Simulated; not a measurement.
With plane-wave PAW PBE, NiSb in the NiAs type structure (P6_3/mmc) relaxes to a = 3.974 Å, c = 5.160 Å. Its formation energy from the elements is -259 meV/atom, with no fitted shifts.

Electronic character: metallic (no gap). Gap from PBE with spin–orbit coupling: none (metallic).

The bulk modulus is 113 GPa.

Measured, for comparison: ΔH_f (eV/atom) -0.34 [room temperature; 298 K; sources disagree; as given in Yubo Zhang, Daniil A. Kitchaev, Julia Yang et al., npj Computational Materials (2018), doi:10.1038/s41524-018-0065-z] against -0.26. The calculation is for a static lattice.

The cell was relaxed with PBE under the symmetry of its start. No spin polarisation was allowed. The references are the lowest solids computed at this level, not always the standard phases. Spin–orbit coupling is left out wherever it is not named.

Potentials: the later of the program's two PAW sets.
